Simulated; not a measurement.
# BH₂+ (quintet): one geometry, many settings

What do other methods and options give for BH₂+ (quintet) at this geometry, and how long do they take?

Program: an electronic-structure code, Gaussian basis. Level of theory: the settings change from run to run. These are calculated values, not measurements.

19 further runs of the same task are left out: 2 for a known fault of the program, 5 that didn't finish, 12 set aside as unsound or not needed.

## Step 1: What is computed

The geometry is a PBE0/def2-TZVP stationary point (not a proven minimum) of the parent state, kept for this charge and spin.

3 atoms, charge 1, spin multiplicity 5.

Atoms are counted from 1 here; the program's logs count them from 0.

Bond lengths: B1–H2 1.291 Å, B1–H3 1.291 Å. Angles: H2–B1–H3 66.8°.

## Step 2: NEVPT4(SD)(6,7)/6-31G*

Input file in.yaml:

```yaml
crystal:
  periodic: [false, false, false]
  atoms:
    - {symbol: B, position_ang: [0.000000, 0.000000, -0.169375]}
    - {symbol: H, position_ang: [0.000000, 0.710556, 0.908347]}
    - {symbol: H, position_ang: [0.000000, -0.710556, 0.908347]}
basis:
  gaussian: {orbitals: "6-31G*"}
total_charge: 1
magnetization: {spin_polarized: false, initial_magnetization: 4}
correlation: {method: fic_nevpt4_sd, electrons: all, active_space: {window: {electrons: 6, orbitals: 7}, states: [{multiplicity: 5, weights: [1, 1, 1]}, {multiplicity: 7, weights: [1]}], root: 2}}
```

Launch:

```console
> dft run in.yaml --threads 1 --pin off --events-out ev --progress --plain --max-ram 2393MiB
```

Standard output:

```text
Functional definition: HF
  name "HF"
  cite "Fock, Z. Phys. 61, 126 (1930) doi:10.1007/BF01340294"
  parent pbe
  exchange = exact_x
  correlation = 0
337 factors; integrals over basis functions are off by at most 3.8e-8 eV
mean field evaluation 1: about -680.8725 eV, gradient 9.3e0 eV
mean field evaluation 2: about -680.8814 eV, gradient 9.3e0 eV
mean field evaluation 4: about -681.7436 eV, gradient 5.0e-1 eV
mean field evaluation 8: about -681.7468 eV, gradient 2.4e-4 eV
mean field -681.74680100 eV, -25.0537328322 hartree, gradient 1.4e-6 eV, S^2 6.000000; 0 other end points of the search recorded, 0 dependent functions left out
reference -681.74680100 eV, -25.0537328322 hartree; 5, 1 occupied and 14, 18 virtual orbitals, 337 factors
state -681.24779998 eV, -25.0353948828 hartree
state -676.17489483 eV, -24.8489690571 hartree
state -674.76598396 eV, -24.7971925377 hartree
state -681.24779998 eV, -25.0353948828 hartree; corrected -682.26510399 eV, -25.0727801157 hartree
state -676.17489483 eV, -24.8489690571 hartree; corrected -676.90663927 eV, -24.8758601695 hartree
state -674.76598396 eV, -24.7971925377 hartree; corrected -675.41225733 eV, -24.8209426462 hartree
state -486.96213569 eV, -17.8955284120 hartree
state -486.96213569 eV, -17.8955284120 hartree; corrected -489.09827450 eV, -17.9740300653 hartree
Total energy: -675.41225733 eV, -24.8209426462 hartree
```

It took 0.96 s on 1 thread of Arm Neoverse V1, shared host.

From the report: 48 determinants; active occupations (of the averaged states) 1.75, 1.00, 1.00, 0.99, 0.50, 0.50, 0.26.

## Step 3: CISDT/6-31++G**

Input file in.yaml:

```yaml
crystal:
  periodic: [false, false, false]
  atoms:
    - {symbol: B, position_ang: [0.000000, 0.000000, -0.169375]}
    - {symbol: H, position_ang: [0.000000, 0.710556, 0.908347]}
    - {symbol: H, position_ang: [0.000000, -0.710556, 0.908347]}
basis:
  gaussian: {orbitals: "6-31++G**"}
total_charge: 1
magnetization: {spin_polarized: false, initial_magnetization: 4}
correlation: {active_space: {ras: {orbitals: [0, 4, 26], electrons: 4, max_holes: 3, max_particles: 3}, fixed_orbitals: true}}
```

Launched as before.

Standard output:

```text
Functional definition: HF
  name "HF"
  cite "Fock, Z. Phys. 61, 126 (1930) doi:10.1007/BF01340294"
  parent pbe
  exchange = exact_x
  correlation = 0
279 factors; integrals over basis functions are off by at most 1.1e-3 eV
mean field evaluation 1: about -681.1811 eV, gradient 8.7e0 eV
mean field evaluation 2: about -681.1924 eV, gradient 8.7e0 eV
mean field evaluation 4: about -681.9833 eV, gradient 6.8e-1 eV
mean field evaluation 8: about -681.9903 eV, gradient 5.2e-4 eV
mean field -681.99026037 eV, -25.0626797990 hartree, gradient 2.5e-6 eV, S^2 6.000000; 0 other end points of the search recorded, 0 dependent functions left out
reference -681.99026037 eV, -25.0626797990 hartree; 5, 1 occupied and 26, 30 virtual orbitals, 279 factors
state -682.49255800 eV, -25.0811388962 hartree
Total energy: -682.49255800 eV, -25.0811388962 hartree
```

It took 0.6 s on 1 thread of Arm Neoverse V1, shared host.

From the report: 3,010 determinants.

## Step 4: MRCISD+Q(4,6)/cc-pVDZ

Input file in.yaml:

```yaml
crystal:
  periodic: [false, false, false]
  atoms:
    - {symbol: B, position_ang: [0.000000, 0.000000, -0.169375]}
    - {symbol: H, position_ang: [0.000000, 0.710556, 0.908347]}
    - {symbol: H, position_ang: [0.000000, -0.710556, 0.908347]}
basis:
  gaussian: {orbitals: cc-pVDZ}
total_charge: 1
magnetization: {spin_polarized: false, initial_magnetization: 4}
hamiltonian: {pseudopotentials: {relativity: none}}
correlation: {method: fic_mrcisd_q, electrons: outside_noble_gas, active_space: {window: {electrons: 4, orbitals: 6}, states: [{multiplicity: 5, weights: [1, 1, 0.5, 0.5]}], root: 2}}
```

The command is unchanged.

Standard output (excerpt; [...] marks lines left out):

```text
Functional definition: HF
  name "HF"
  cite "Fock, Z. Phys. 61, 126 (1930) doi:10.1007/BF01340294"
  parent pbe
[...]
431 factors; integrals over basis functions are off by at most 1.7e-7 eV
[...]
mean field -682.18663406 eV, -25.0698963988 hartree, gradient 7.3e-7 eV, S^2 6.000000; 0 other end points of the search recorded, 0 dependent functions left out
reference -682.18663406 eV, -25.0698963988 hartree; 5, 1 occupied and 19, 23 virtual orbitals, 431 factors
state -682.16667127 eV, -25.0691627800 hartree
state -676.72177489 eV, -24.8690665287 hartree
state -675.24055755 eV, -24.8146327953 hartree
state -673.43407246 eV, -24.7482456929 hartree
contracted CI cycle   1: correlation 0.00000000 eV, 0.0000000000 hartree, residual 4.96e0 eV
contracted CI cycle   2: correlation -0.52689235 eV, -0.0193629368 hartree, residual 8.02e-1 eV
[...]
contracted CI cycle   7: correlation -0.60297129 eV, -0.0221587862 hartree, residual 2.29e-4 eV
state -675.24055755 eV, -24.8146327953 hartree; corrected -675.85368383 eV, -24.8371647705 hartree
contracted CI cycle   1: correlation 0.00000000 eV, 0.0000000000 hartree, residual 5.16e0 eV
contracted CI cycle   2: correlation -0.55961166 eV, -0.0205653491 hartree, residual 8.16e-1 eV
contracted CI cycle   3: correlation -0.57429328 eV, -0.0211048886 hartree, residual 1.51e-1 eV
contracted CI cycle   4: correlation -0.57486067 eV, -0.0211257401 hartree, residual 3.58e-2 eV
contracted CI cycle   5: correlation -0.57489152 eV, -0.0211268738 hartree, residual 8.39e-3 eV
contracted CI cycle   6: correlation -0.57489320 eV, -0.0211269354 hartree, residual 1.79e-3 eV
contracted CI cycle   7: correlation -0.57489327 eV, -0.0211269381 hartree, residual 3.32e-4 eV
state -673.43407246 eV, -24.7482456929 hartree; corrected -674.01781149 eV, -24.7696977067 hartree
Total energy: -675.85368383 eV, -24.8371647705 hartree
```

Run time: 0.84 s. Hardware: 1 thread of Arm Neoverse V1, shared host.

From the report: 6 determinants; active occupations (of the averaged states) 1.00, 1.00, 0.83, 0.50, 0.50, 0.17.

## Step 5: CCSD on ROHF/cc-pVDZ

Input file in.yaml:

```yaml
crystal:
  periodic: [false, false, false]
  atoms:
    - {symbol: B, position_ang: [0.000000, 0.000000, -0.169375]}
    - {symbol: H, position_ang: [0.000000, 0.710556, 0.908347]}
    - {symbol: H, position_ang: [0.000000, -0.710556, 0.908347]}
basis:
  gaussian: {orbitals: cc-pVDZ, fitting: {mean_field: def2-universal-jkfit}}
total_charge: 1
magnetization: {spin_polarized: false, initial_magnetization: 4}
correlation: {method: ccsd, electrons: valence}
output: {forces: true}
```

Same command.

Standard output (excerpt; [...] marks lines left out):

```text
Functional definition: HF
  name "HF"
  cite "Fock, Z. Phys. 61, 126 (1930) doi:10.1007/BF01340294"
  parent pbe
[...]
111 factors; integrals over basis functions are off by at most 3.4e-1 eV
[...]
mean field -682.18464125 eV, -25.0698231647 hartree, gradient 9.0e-7 eV, S^2 6.000000; 0 other end points of the search recorded, 0 dependent functions left out
[...]
1 core orbitals not correlated: weight in the atoms' cores, before any rotation towards them, 1.000 or more for the frozen orbitals, at most 0.000 for the correlated occupied ones
reference -682.18464125 eV, -25.0698231647 hartree; 4, 0 occupied and 19, 23 virtual orbitals, 111 factors
second order -0.37101150 eV of doubles, -0.00000002 eV of singles
cycle   1  -0.47525906 eV  change   -1.0e-1 eV  update   2.5e-2
[...]
cycle   8  -0.52439104 eV  change   -2.9e-6 eV  update   5.0e-7
[...]
Total energy: -682.70903230 eV, -25.0890941801 hartree
Atom 0 at     0.000000     0.000000    -0.169375 Å, force    -0.000000    -0.000000    -4.186637 eV/Å
Atom 1 at     0.000000     0.710556     0.908347 Å, force     0.000000     4.436851     2.093319 eV/Å
Atom 2 at     0.000000    -0.710556     0.908347 Å, force    -0.000000    -4.436851     2.093319 eV/Å
Dipole moment:     0.000000     0.000000     0.551633 e Å
```

It took 0.24 s on 1 thread of Arm Neoverse V1, shared host.

From the report: correlation -0.5244 eV; T1 0.007; largest double amplitude 0.03.

## Step 6: CASSCF(6,7)/6-31++G**

Input file in.yaml:

```yaml
crystal:
  periodic: [false, false, false]
  atoms:
    - {symbol: B, position_ang: [0.000000, 0.000000, -0.169375]}
    - {symbol: H, position_ang: [0.000000, 0.710556, 0.908347]}
    - {symbol: H, position_ang: [0.000000, -0.710556, 0.908347]}
basis:
  gaussian: {orbitals: "6-31++G**"}
total_charge: 1
magnetization: {spin_polarized: false, initial_magnetization: 4}
correlation: {active_space: {window: {electrons: 6, orbitals: 7}}}
scf: {lower_state_search: off}
```

The command is unchanged.

Standard output:

```text
Functional definition: HF
  name "HF"
  cite "Fock, Z. Phys. 61, 126 (1930) doi:10.1007/BF01340294"
  parent pbe
  exchange = exact_x
  correlation = 0
these checks for a lower state are left out or cut short: stability, starts, cluster_reference, orbital_swaps, neighbouring_geometries, increment
279 factors; integrals over basis functions are off by at most 1.1e-3 eV
mean field evaluation 1: about -681.1811 eV, gradient 8.7e0 eV
mean field evaluation 2: about -681.1924 eV, gradient 8.7e0 eV
mean field evaluation 4: about -681.9833 eV, gradient 6.8e-1 eV
mean field evaluation 8: about -681.9903 eV, gradient 5.2e-4 eV
mean field -681.99026037 eV, -25.0626797990 hartree, gradient 2.5e-6 eV, S^2 6.000000; 0 other end points of the search recorded, 0 dependent functions left out
reference -681.99026037 eV, -25.0626797990 hartree; 5, 1 occupied and 26, 30 virtual orbitals, 279 factors
state -682.08273295 eV, -25.0660781036 hartree
Total energy: -682.08273295 eV, -25.0660781036 hartree
Checks for a lower state left out: stability, starts, cluster_reference, orbital_swaps, neighbouring_geometries, increment
```

Wall time 0.18 s (1 thread of Arm Neoverse V1, shared host).

From the report: 147 determinants; active occupations 2.00, 1.00, 1.00, 1.00, 1.00, 0.00, 0.00.

## Step 7: CCSD(T)/def2-SVP

in.yaml, as its differences from that of step 6:

```diff
@@ -7,6 +7,7 @@
 basis:
-  gaussian: {orbitals: "6-31++G**"}
+  gaussian: {orbitals: def2-SVP}
 total_charge: 1
 magnetization: {spin_polarized: false, initial_magnetization: 4}
-correlation: {active_space: {window: {electrons: 6, orbitals: 7}}}
+hamiltonian: {xc: {name: PBE}}
+correlation: {method: ccsd_t, electrons: outside_noble_gas}
 scf: {lower_state_search: off}
```

The command is unchanged.

Standard output (excerpt; [...] marks lines left out):

```text
Functional definition: PBE
  name "PBE"
  cite "Perdew, Burke & Ernzerhof, Phys. Rev. Lett. 77, 3865 (1996) doi:10.1103/PhysRevLett.77.3865"
  parent pbe
[...]
252 factors; integrals over basis functions are off by at most 9.9e-4 eV
[...]
mean field -683.00053045 eV, -25.0998065395 hartree, gradient 4.6e-6 eV, S^2 6.000000; 0 other end points of the search recorded, 0 dependent functions left out
1 core orbitals not correlated: weight in the atoms' cores, before any rotation towards them, 1.000 or more for the frozen orbitals, at most 0.000 for the correlated occupied ones
reference -681.53040179 eV, -25.0457803079 hartree; 4, 0 occupied and 19, 23 virtual orbitals, 252 factors
second order -0.39093640 eV of doubles, -0.04443492 eV of singles
cycle   1  -0.53936105 eV  change   -1.0e-1 eV  update   2.2e-2
[...]
cycle   7  -0.57687315 eV  change    2.0e-6 eV  update   7.0e-7
perturbative correction -0.00290302 eV, -0.0001066839 hartree
Total energy: -682.11017796 eV, -25.0670866892 hartree
Checks for a lower state left out: stability, starts, cluster_reference, orbital_swaps, neighbouring_geometries, increment
```

Run time: 0.39 s. Hardware: 1 thread of Arm Neoverse V1, shared host.

From the report: correlation -0.5798 eV; T1 0.015; largest double amplitude 0.03. The orbitals are Kohn-Sham ones, so correlation energy and T1 don't compare with those on Hartree-Fock orbitals.

## Step 8: CCSDT/cc-pVDZ

in.yaml, as its differences from that of step 7:

```diff
@@ -7,3 +7,3 @@
 basis:
-  gaussian: {orbitals: def2-SVP}
+  gaussian: {orbitals: cc-pVDZ, point_charges: [{charge: -0.50, position_ang: [3.006, -0.406, 0.626]}]}
 total_charge: 1
@@ -11,3 +11,3 @@
 hamiltonian: {xc: {name: PBE}}
-correlation: {method: ccsd_t, electrons: outside_noble_gas}
-scf: {lower_state_search: off}
+correlation: {method: ccsdt, electrons: outside_noble_gas}
+scf: {omitted_lower_state_checks: [cluster_reference]}
```

Launched as before.

Standard output (excerpt; [...] marks lines left out):

```text
Functional definition: PBE
  name "PBE"
  cite "Perdew, Burke & Ernzerhof, Phys. Rev. Lett. 77, 3865 (1996) doi:10.1103/PhysRevLett.77.3865"
  parent pbe
[...]
431 factors; integrals over basis functions are off by at most 1.7e-7 eV
[...]
mean field -685.83021028 eV, -25.2037953555 hartree, gradient 9.0e-6 eV, S^2 6.000000; 0 other end points of the search recorded, 0 dependent functions left out
1 core orbitals not correlated: weight in the atoms' cores, before any rotation towards them, 1.000 or more for the frozen orbitals, at most 0.000 for the correlated occupied ones
reference -684.35540250 eV, -25.1495971692 hartree; 4, 0 occupied and 19, 23 virtual orbitals, 431 factors
second order -0.39363559 eV of doubles, -0.04373628 eV of singles
cycle   1  -0.54821746 eV  change   -1.1e-1 eV  update   2.4e-2
[...]
cycle   9  -0.59434107 eV  change   -2.3e-7 eV  update   2.2e-7
Total energy: -684.94974357 eV, -25.1714388007 hartree
Checks for a lower state left out: cluster_reference
```

It took 0.78 s on 1 thread of Arm Neoverse V1, shared host.

From the report: correlation -0.5943 eV; T1 0.015; largest double amplitude 0.03. The orbitals are Kohn-Sham ones, so correlation energy and T1 don't compare with those on Hartree-Fock orbitals.

## Step 9: MRCISD+Q(relaxed)(4,6)/6-31G*

Input file in.yaml:

```yaml
crystal:
  periodic: [false, false, false]
  atoms:
    - {symbol: B, position_ang: [0.000000, 0.000000, -0.169375]}
    - {symbol: H, position_ang: [0.000000, 0.710556, 0.908347]}
    - {symbol: H, position_ang: [0.000000, -0.710556, 0.908347]}
basis:
  gaussian: {orbitals: "6-31G*"}
total_charge: 1
magnetization: {spin_polarized: false, initial_magnetization: 4}
correlation: {method: fic_mrcisd_q_relaxed, electrons: outside_noble_gas, active_space: {window: {electrons: 4, orbitals: 6}}}
```

Same command.

Standard output (excerpt; [...] marks lines left out):

```text
Functional definition: HF
  name "HF"
  cite "Fock, Z. Phys. 61, 126 (1930) doi:10.1007/BF01340294"
  parent pbe
[...]
203 factors; integrals over basis functions are off by at most 7.7e-4 eV
[...]
mean field -681.74670540 eV, -25.0537293190 hartree, gradient 1.4e-6 eV, S^2 6.000000; 0 other end points of the search recorded, 0 dependent functions left out
reference -681.74670540 eV, -25.0537293190 hartree; 5, 1 occupied and 14, 18 virtual orbitals, 203 factors
state -681.82767841 eV, -25.0567050224 hartree
contracted CI cycle   1: correlation 0.00000000 eV, 0.0000000000 hartree, residual 4.46e0 eV
contracted CI cycle   2: correlation -0.32915378 eV, -0.0120961783 hartree, residual 1.06e0 eV
contracted CI cycle   3: correlation -0.34785744 eV, -0.0127835251 hartree, residual 2.75e-1 eV
contracted CI cycle   4: correlation -0.34922868 eV, -0.0128339174 hartree, residual 1.16e-1 eV
contracted CI cycle   5: correlation -0.34952219 eV, -0.0128447036 hartree, residual 4.57e-2 eV
contracted CI cycle   6: correlation -0.34956027 eV, -0.0128461030 hartree, residual 1.65e-2 eV
contracted CI cycle   7: correlation -0.34956547 eV, -0.0128462940 hartree, residual 5.40e-3 eV
contracted CI cycle   8: correlation -0.34956604 eV, -0.0128463151 hartree, residual 1.90e-3 eV
contracted CI cycle   9: correlation -0.34956611 eV, -0.0128463177 hartree, residual 6.48e-4 eV
state -681.82767841 eV, -25.0567050224 hartree; corrected -682.17980934 eV, -25.0696455952 hartree
Total energy: -682.17980934 eV, -25.0696455952 hartree
```

It took 0.72 s on 1 thread of Arm Neoverse V1, shared host.

From the report: 8 determinants; active occupations 1.00, 1.00, 1.00, 1.00, 0.00, 0.00.

## Step 10: CASSCF(4,6)/cc-pVDZ

Input file in.yaml:

```yaml
crystal:
  periodic: [false, false, false]
  atoms:
    - {symbol: B, position_ang: [0.000000, 0.000000, -0.169375]}
    - {symbol: H, position_ang: [0.000000, 0.710556, 0.908347]}
    - {symbol: H, position_ang: [0.000000, -0.710556, 0.908347]}
basis:
  gaussian: {orbitals: cc-pVDZ}
total_charge: 1
magnetization: {spin_polarized: false, initial_magnetization: 4}
correlation: {active_space: {window: {electrons: 4, orbitals: 6}}}
output: {forces: true}
```

Launched as before.

Standard output (excerpt; [...] marks lines left out):

```text
Functional definition: HF
  name "HF"
  cite "Fock, Z. Phys. 61, 126 (1930) doi:10.1007/BF01340294"
  parent pbe
[...]
220 factors; integrals over basis functions are off by at most 1.2e-3 eV
[...]
mean field -682.18661142 eV, -25.0698955668 hartree, gradient 7.3e-7 eV, S^2 6.000000; 0 other end points of the search recorded, 0 dependent functions left out
reference -682.18661142 eV, -25.0698955668 hartree; 5, 1 occupied and 19, 23 virtual orbitals, 220 factors
state -682.28976383 eV, -25.0736863483 hartree
[...]
Total energy: -682.28976383 eV, -25.0736863483 hartree
Atom 0 at     0.000000     0.000000    -0.169375 Å, force     0.000000     0.000000    -4.204715 eV/Å
Atom 1 at     0.000000     0.710556     0.908347 Å, force    -0.000000     4.465019     2.102358 eV/Å
Atom 2 at     0.000000    -0.710556     0.908347 Å, force    -0.000000    -4.465019     2.102358 eV/Å
Dipole moment:    -0.000000     0.000000     0.546040 e Å
```

It took 0.21 s on 1 thread of Arm Neoverse V1, shared host.

From the report: 15 determinants; active occupations 1.00, 1.00, 1.00, 1.00, 0.00, 0.00.

## Step 11: The runs in one table

```tsv
level	correlated	functions	energy (eV)	time
NEVPT4(SD)(6,7)/6-31G* (excited root 2 of an average)	all	19	-675.4123	0.96 s
CISDT/6-31++G**	valence	31	-682.4926	0.6 s
MRCISD+Q(4,6)/cc-pVDZ (excited root 2 of an average)	outside noble gas	24	-675.8537	0.84 s
CCSD on ROHF/cc-pVDZ	valence	24	-682.7090	0.24 s
CASSCF(6,7)/6-31++G**		31	-682.0827	0.18 s
CCSD(T)/def2-SVP (on PBE orbitals)	outside noble gas	24	-682.1102	0.39 s
CCSDT/cc-pVDZ (beside a point charge, on PBE orbitals)	outside noble gas	24	-684.9497	0.78 s
MRCISD+Q(relaxed)(4,6)/6-31G*	outside noble gas	19	-682.1798	0.72 s
CASSCF(4,6)/cc-pVDZ		24	-682.2898	0.21 s
```

## Step 12: Results

```
quantity                                                          value
    runs                                                              9
quickest                                  CASSCF(6,7)/6-31++G**, 0.18 s
 slowest  NEVPT4(SD)(6,7)/6-31G* (excited root 2 of an average), 0.96 s
```

Total energies in different bases, with other cores or another treatment of relativity can't be set against each other. NEVPT4(SD)(6,7)/6-31G* (excited root 2 of an average) took 5 times as long as CASSCF(6,7)/6-31++G**; the jobs differ in more than the method.
